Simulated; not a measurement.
# C2H7N (dimethylamine), step by step

Wanted: a structure relaxation (singlet C2H7N, PBEsol/3-21G), then a structure relaxation (singlet C2H7N, PBEsol/3-21G), then a band of images between two shapes (singlet C2H7N, PBEsol/3-21G), then a transition-state search (singlet C2H7N, PBEsol/3-21G), then vibrational wavenumbers (singlet C2H7N, PBEsol/3-21G), then a single-point energy (singlet C2H7N, CCSD(T)/6-31G**) of C2H7N. 

Program for the calculation: unnamed code.

4 further runs of the same task are left out: 4 for a known fault of the program.

**Measured values to compare with.**

From NIST CCCBDB, for the gas: dipole moment 1.03 D.

The runs below are set against these values where they give the same quantity.

## 1. The structure to begin with

C2H7N has 10 atoms, charge 0, and is taken as a singlet. SMILES: `CNC`. The shape is that of a PBE0-D4/def2-TZVP optimisation. The run starts from this shape.

Bond lengths: C1–N2 1.445 Å, N2–C3 1.445 Å, C1–H4 1.092 Å, C1–H5 1.094 Å, C1–H6 1.104 Å, N2–H7 1.011 Å, C3–H8 1.094 Å, C3–H9 1.092 Å, C3–H10 1.104 Å. Some angles: C1–N2–C3 112.8°, C1–N2–H7 109.8°, C3–N2–H7 109.8°, N2–C1–H4 110.0°, N2–C1–H5 109.4°, N2–C1–H6 114.0°, N2–C3–H8 109.4°, N2–C3–H9 110.0°, N2–C3–H10 114.0°, H4–C1–H5 107.5°.

## 2. A geometry optimisation at PBEsol/3-21G (run 1)

input.yaml

```yaml
crystal:
  periodic: [false, false, false]
  atoms:
    - {symbol: C, position_ang: [-0.856700, 0.407300, -0.748800]}
    - {symbol: N, position_ang: [-0.459900, -0.174400, 0.512500]}
    - {symbol: C, position_ang: [0.945800, -0.503900, 0.558500]}
    - {symbol: H, position_ang: [-1.910600, 0.690500, -0.714000]}
    - {symbol: H, position_ang: [-0.740700, -0.334800, -1.544500]}
    - {symbol: H, position_ang: [-0.268400, 1.295100, -1.038900]}
    - {symbol: H, position_ang: [-0.689100, 0.456900, 1.268600]}
    - {symbol: H, position_ang: [1.158300, -1.294800, -0.167100]}
    - {symbol: H, position_ang: [1.207400, -0.885700, 1.547500]}
    - {symbol: H, position_ang: [1.613700, 0.343700, 0.326200]}
basis:
  gaussian:
    orbitals: 3-21G.json
hamiltonian:
  xc: pbesol
relax: {}
```

The basis set 3-21G is read from a file made from the Basis Set Exchange's data (not shown).

Launch:

```sh
$ dft run input.yaml --threads 1 --pin off --max-ram 2610MiB --events-out events.jsonl --progress --plain --runs-dir runs
```

The program printed:

```text
Warning: RAYON_NUM_THREADS=1 ignored (pool sized by the plan → 1); use --threads N
The last accepted step is kept in runs//last_step.txt (removed where the run ends without a failure and the disk answers)
[... 43 lines left out ...]
Total energy: -3637.14677174 eV, -133.6626785147 hartree
[... 10 lines left out ...]
Dipole moment:     0.080800     0.195988     0.025196 e Å
```

Run time: 3.9 s. Hardware: 1 thread of INTEL XEON PLATINUM 8581C at 2.30GHz (Emerald Rapids), shared host; peak memory 0.12 GiB.

The path in brief:

```
step  energy from the first frame kept (eV)  largest force (eV/Å)
   1                                 0.0000                1.0848
   2                                -0.0593                0.2372
   3                                -0.0645                0.0589
   4                                -0.0647                0.0383
   5                                -0.0648                0.0057
```

After the run. Bond lengths: C1–N2 1.469 Å, N2–C3 1.469 Å, C1–H4 1.106 Å, C1–H5 1.109 Å, C1–H6 1.122 Å, N2–H7 1.035 Å, C3–H8 1.109 Å, C3–H9 1.106 Å, C3–H10 1.122 Å. Some angles: C1–N2–C3 112.0°, C1–N2–H7 111.1°, C3–N2–H7 111.1°, N2–C1–H4 109.7°, N2–C1–H5 108.6°, N2–C1–H6 114.8°, N2–C3–H8 108.6°, N2–C3–H9 109.7°, N2–C3–H10 114.8°, H4–C1–H5 107.8°.

## 3. Rotamer: a structure relaxation at PBEsol/3-21G (run 2)

molecule.yaml

```yaml
crystal:
  periodic: [false, false, false]
  atoms:
    - {symbol: C, position_ang: [-0.856700, 0.407300, -0.748800]}
    - {symbol: N, position_ang: [-0.459900, -0.174400, 0.512500]}
    - {symbol: C, position_ang: [0.945800, -0.503900, 0.558500]}
    - {symbol: H, position_ang: [-0.709784, -0.314110, -1.555089]}
    - {symbol: H, position_ang: [-0.226063, 1.275260, -0.963858]}
    - {symbol: H, position_ang: [-1.906096, 0.748601, -0.775728]}
    - {symbol: H, position_ang: [-0.689100, 0.456900, 1.268600]}
    - {symbol: H, position_ang: [1.158300, -1.294800, -0.167100]}
    - {symbol: H, position_ang: [1.207400, -0.885700, 1.547500]}
    - {symbol: H, position_ang: [1.613700, 0.343700, 0.326200]}
basis:
  gaussian:
    orbitals: 3-21G.json
hamiltonian:
  xc: {name: PBEsol}
relax: {}
```

The basis set 3-21G is read from a file made from the Basis Set Exchange's data (not shown).

Launch:

```sh
$ dft run molecule.yaml --threads 1 --pin off --max-ram 2610MiB --events-out events.jsonl --progress --plain --runs-dir runs
```

The program printed:

```text
Warning: RAYON_NUM_THREADS=1 ignored (pool sized by the plan → 1); use --threads N
The last accepted step is kept in runs//last_step.txt (removed where the run ends without a failure and the disk answers)
[... 49 lines left out ...]
Total energy: -3637.14677416 eV, -133.6626786037 hartree
[... 10 lines left out ...]
Dipole moment:     0.081720     0.195238     0.027645 e Å
```

Wall time 4.5 s (1 thread of INTEL XEON PLATINUM 8581C at 2.30GHz (Emerald Rapids), shared host); peak memory 0.12 GiB.

Step by step:

```
step  energy from the first frame kept (eV)  largest force (eV/Å)
   1                                 0.0000                1.1090
   2                                -0.1032                0.2435
   3                                -0.1089                0.0688
   4                                -0.1091                0.0336
   5                                -0.1092                0.0129
   6                                -0.1092                0.0019
```

After the run. Bond lengths: C1–N2 1.469 Å, N2–C3 1.469 Å, C1–H4 1.109 Å, C1–H5 1.122 Å, C1–H6 1.106 Å, N2–H7 1.035 Å, C3–H8 1.109 Å, C3–H9 1.106 Å, C3–H10 1.122 Å. Some angles: C1–N2–C3 112.0°, C1–N2–H7 111.1°, C3–N2–H7 111.1°, N2–C1–H4 108.7°, N2–C1–H5 114.8°, N2–C1–H6 109.7°, N2–C3–H8 108.7°, N2–C3–H9 109.7°, N2–C3–H10 114.8°, H4–C1–H5 107.1°.

## 4. A band of images between two shapes at PBEsol/3-21G (run 3)

input.yaml

```yaml
crystal:
  periodic: [false, false, false]
  atoms:
    - {symbol: C, position_ang: [-0.863657, 0.416117, -0.759500]}
    - {symbol: "N", position_ang: [-0.468223, -0.166920, 0.529202]}
    - {symbol: C, position_ang: [0.960388, -0.505963, 0.563473]}
    - {symbol: H, position_ang: [-1.934579, 0.692331, -0.730231]}
    - {symbol: H, position_ang: [-0.731779, -0.349846, -1.550380]}
    - {symbol: H, position_ang: [-0.272125, 1.317939, -1.070535]}
    - {symbol: H, position_ang: [-0.721189, 0.458971, 1.314210]}
    - {symbol: H, position_ang: [1.153490, -1.302874, -0.183005]}
    - {symbol: H, position_ang: [1.224585, -0.904674, 1.561095]}
    - {symbol: H, position_ang: [1.652889, 0.344818, 0.325672]}
basis:
  gaussian:
    orbitals: 3-21G.json
neb:
  images: 3
  max_iterations: 60
  climbing: true
  final_atoms:
    - {symbol: C, position_ang: [-0.845617, 0.433639, -0.764727]}
    - {symbol: "N", position_ang: [-0.466716, -0.162737, 0.522738]}
    - {symbol: C, position_ang: [0.959339, -0.510620, 0.569622]}
    - {symbol: H, position_ang: [-0.709080, -0.325717, -1.561195]}
    - {symbol: H, position_ang: [-0.246583, 1.335248, -1.061374]}
    - {symbol: H, position_ang: [-1.915468, 0.714822, -0.744482]}
    - {symbol: H, position_ang: [-0.724226, 0.458040, 1.310384]}
    - {symbol: H, position_ang: [1.156291, -1.301733, -0.182023]}
    - {symbol: H, position_ang: [1.210239, -0.920192, 1.566284]}
    - {symbol: H, position_ang: [1.659379, 0.338100, 0.347498]}
hamiltonian:
  xc: {name: PBEsol}
```

The basis set 3-21G is read from a file made from the Basis Set Exchange's data (not shown).

Launch:

```sh
$ dft run input.yaml --threads 1 --pin off --max-ram 2610MiB --events-out events.jsonl --progress --plain --runs-dir runs
```

The program printed:

```text
Warning: RAYON_NUM_THREADS=1 ignored (pool sized by the plan → 1); use --threads N
[... 255 lines left out ...]
Total energy: -3636.98416275 eV, -133.6567027447 hartree
[... 10 lines left out ...]
Dipole moment:     0.148655     0.180294    -0.019410 e Å
this run last wrote the band of iteration 6 to runs//neb_band.json
```

It took 25 s on 1 thread of INTEL XEON PLATINUM 8581C at 2.30GHz (Emerald Rapids), shared host; peak memory 0.11 GiB.

## 5. Saddle: a transition-state search at PBEsol/3-21G (run 4)

input.yaml

```yaml
crystal:
  periodic: [false, false, false]
  atoms:
    - {symbol: C, position_ang: [-0.818536, 0.580341, -0.747799]}
    - {symbol: N, position_ang: [-0.395897, 0.055529, 0.563620]}
    - {symbol: C, position_ang: [0.847716, -0.715951, 0.554012]}
    - {symbol: H, position_ang: [-1.826683, 0.215231, -1.037882]}
    - {symbol: H, position_ang: [-0.105605, 0.254684, -1.535486]}
    - {symbol: H, position_ang: [-0.840669, 1.691091, -0.775422]}
    - {symbol: H, position_ang: [-0.399459, 0.776982, 1.298924]}
    - {symbol: H, position_ang: [0.715202, -1.621304, -0.072088]}
    - {symbol: H, position_ang: [1.069348, -1.061046, 1.582580]}
    - {symbol: H, position_ang: [1.754383, -0.175658, 0.169543]}
basis:
  gaussian:
    orbitals: 3-21G.json
hamiltonian:
  xc: {name: PBEsol}
saddle:
  max_steps: 60
```

The basis set 3-21G is read from a file made from the Basis Set Exchange's data (not shown).

Launch:

```sh
$ dft run input.yaml --threads 1 --pin off --max-ram 2610MiB --events-out events.jsonl --progress --plain --runs-dir runs
```

The program printed:

```text
Warning: RAYON_NUM_THREADS=1 ignored (pool sized by the plan → 1); use --threads N
[... 557 lines left out ...]
Total energy: -3636.98429150 eV, -133.6567074763 hartree
[... 10 lines left out ...]
Dipole moment:     0.148258     0.180682    -0.015665 e Å
```

Run time: 49 s. Hardware: 1 thread of INTEL XEON PLATINUM 8581C at 2.30GHz (Emerald Rapids), shared host; peak memory 0.1 GiB.

After the run. Bond lengths: C1–N2 1.474 Å, N2–C3 1.463 Å, C1–H4 1.111 Å, C1–H5 1.110 Å, C1–H6 1.112 Å, N2–H7 1.030 Å, C3–H8 1.109 Å, C3–H9 1.107 Å, C3–H10 1.123 Å. Some angles: C1–N2–C3 115.3°, C1–N2–H7 112.6°, C3–N2–H7 112.3°, N2–C1–H4 112.2°, N2–C1–H5 110.0°, N2–C1–H6 112.7°, N2–C3–H8 109.5°, N2–C3–H9 109.2°, N2–C3–H10 115.6°, H4–C1–H5 107.4°.

## 6. Saddle: vibrational wavenumbers at PBEsol/3-21G (run 5)

molecule.yaml

```yaml
crystal:
  periodic: [false, false, false]
  atoms:
    - {symbol: C, position_ang: [-0.816970, 0.582241, -0.747418]}
    - {symbol: N, position_ang: [-0.397239, 0.051138, 0.561518]}
    - {symbol: C, position_ang: [0.847954, -0.717351, 0.553345]}
    - {symbol: H, position_ang: [-1.825823, 0.221300, -1.042427]}
    - {symbol: H, position_ang: [-0.104499, 0.258926, -1.535398]}
    - {symbol: H, position_ang: [-0.836838, 1.693737, -0.772228]}
    - {symbol: H, position_ang: [-0.409103, 0.767136, 1.301780]}
    - {symbol: H, position_ang: [0.715461, -1.631074, -0.060433]}
    - {symbol: H, position_ang: [1.077510, -1.048240, 1.584830]}
    - {symbol: H, position_ang: [1.749348, -0.177913, 0.156432]}
basis:
  gaussian:
    orbitals: 3-21G.json
hamiltonian:
  xc: pbesol
phonons:
  temperatures: {t_min: 200, t_max: 1000, t_step: 200}
```

The basis set 3-21G is read from a file made from the Basis Set Exchange's data (not shown).

Launch:

```sh
$ dft run molecule.yaml --threads 1 --pin off --max-ram 2610MiB --events-out events.jsonl --progress --plain --runs-dir runs
```

The program printed:

```text
Warning: RAYON_NUM_THREADS=1 ignored (pool sized by the plan → 1); use --threads N
[... 324 lines left out ...]
WARN: phonons: modes at or below zero, which the zero-point energy, F, S and C_V leave out: 1, the lowest at -276.83 cm⁻¹. A minimum has none, and a first-order saddle one
Total energy: -3636.98429235 eV, -133.6567075072 hartree
[... 10 lines left out ...]
Dipole moment:     0.148256     0.180682    -0.015665 e Å
Vibrations: -276.83 222.07 348.51 565.12 917.96 1033.89 1084.66 1119.80 1173.46 1232.11 1421.63 1453.80 1463.44 1482.34 1498.81 1526.26 1530.15 2804.60 2909.84 2954.20 2969.56 2989.23 3026.46 3405.02 cm⁻¹, zero-point energy 2.425930 eV
```

Wall time 28 s (1 thread of INTEL XEON PLATINUM 8581C at 2.30GHz (Emerald Rapids), shared host); peak memory 0.11 GiB.

## 7. Saddle: a single-point energy at CCSD(T)/6-31G(d,p) (Cartesian functions) (run 6)

in.yaml

```yaml
crystal:
  periodic: [false, false, false]
  atoms:
    - {symbol: C, position_ang: [-0.816970, 0.582241, -0.747418]}
    - {symbol: N, position_ang: [-0.397239, 0.051138, 0.561518]}
    - {symbol: C, position_ang: [0.847954, -0.717351, 0.553345]}
    - {symbol: H, position_ang: [-1.825823, 0.221300, -1.042427]}
    - {symbol: H, position_ang: [-0.104499, 0.258926, -1.535398]}
    - {symbol: H, position_ang: [-0.836838, 1.693737, -0.772228]}
    - {symbol: H, position_ang: [-0.409103, 0.767136, 1.301780]}
    - {symbol: H, position_ang: [0.715461, -1.631074, -0.060433]}
    - {symbol: H, position_ang: [1.077510, -1.048240, 1.584830]}
    - {symbol: H, position_ang: [1.749348, -0.177913, 0.156432]}
basis:
  gaussian: {orbitals: 6-31G_st__st_.json}
total_charge: 0
correlation: {method: ccsd_t}
scf: {omitted_lower_state_checks: [cluster_reference]}
```

The basis set 6-31G** is read from a file made from the Basis Set Exchange's data (not shown).

Launch:

```sh
$ dft run in.yaml --threads 1 --pin off --max-ram 2610MiB --events-out events.jsonl --progress --plain --runs-dir runs
```

The program printed (excerpt; [...] marks lines left out):

```text
Warning: RAYON_NUM_THREADS=1 ignored (pool sized by the plan → 1); use --threads N
Functional definition: HF
  name "HF"
[...]
794 factors; integrals over basis functions are off by at most 1.3e-3 eV
[...]
mean field -3652.91145737 eV, -134.2420200261 hartree, gradient 2.5e-6 eV, S^2 0.000000; 0 other end points of the search recorded, 0 dependent functions left out
3 core orbitals not correlated: weight in the atoms' cores, before any rotation towards them, 1.000 or more for the frozen orbitals, at most 0.000 for the correlated occupied ones
reference -3652.91145737 eV, -134.2420200261 hartree; 10, 10 occupied and 67, 67 virtual orbitals, 794 factors
second order -12.86709868 eV of doubles, -0.00000000 eV of singles
cycle   1  -13.58310155 eV  change   -7.2e-1 eV  update   6.7e-2
[...]
cycle   8  -13.98353182 eV  change   -3.9e-6 eV  update   2.4e-5
perturbative correction -0.36605776 eV, -0.0134523745 hartree
Total energy: -3667.26104695 eV, -134.7693577166 hartree
Checks for a lower state left out: cluster_reference
```

Wall time 2.7 s (1 thread of INTEL XEON PLATINUM 8581C at 2.30GHz (Emerald Rapids), shared host); peak memory 0.27 GiB.

## 8. What came out

```
                                                  quantity                  value
              run 1, PBEsol/3-21G: total energy at the end          -133.66268 Eh
                        run 1, PBEsol/3-21G: dipole moment                 1.03 D
                          rotamer: total energy at the end          -133.66268 Eh
                                    rotamer: dipole moment                 1.03 D
                         run 3, PBEsol/3-21G: total energy          -133.65670 Eh
                        run 3, PBEsol/3-21G: dipole moment                 1.13 D
                    saddle, run 4: total energy at the end          -133.65671 Eh
                              saddle, run 4: dipole moment                 1.13 D
                               saddle, run 5: total energy          -133.65671 Eh
                              saddle, run 5: dipole moment                 1.13 D
                   saddle, run 5: largest force on an atom             0.003 eV/Å
                 saddle, run 5: lowest harmonic wavenumber  277i cm⁻¹ (imaginary)
                saddle, run 5: highest harmonic wavenumber              3405 cm⁻¹
                               saddle, run 6: total energy          -134.76936 Eh
saddle, run 6: correlation energy (3 core orbitals frozen)             -527.3 mEh
                             saddle, run 6: (T) correction             -13.45 mEh
                              saddle, run 6: T1 diagnostic                  0.007
```

In words: The optimisation (run 1, PBEsol/3-21G) took 4 steps and changed the energy by -0.065 eV. Mulliken charges (run 1, PBEsol/3-21G) run from -0.54 on N2 to +0.28 on H7. At PBEsol/3-21G: The measured dipole moment is 1.03 D (NIST CCCBDB); the computed value is within 0.01 D. The optimisation (rotamer) took 5 steps and changed the energy by -0.109 eV. Mulliken charges (rotamer) run from -0.54 on N2 to +0.28 on H7; they depend strongly on the basis. Mulliken charges (run 3, PBEsol/3-21G) run from -0.55 on N2 to +0.29 on H7; they depend strongly on the basis.
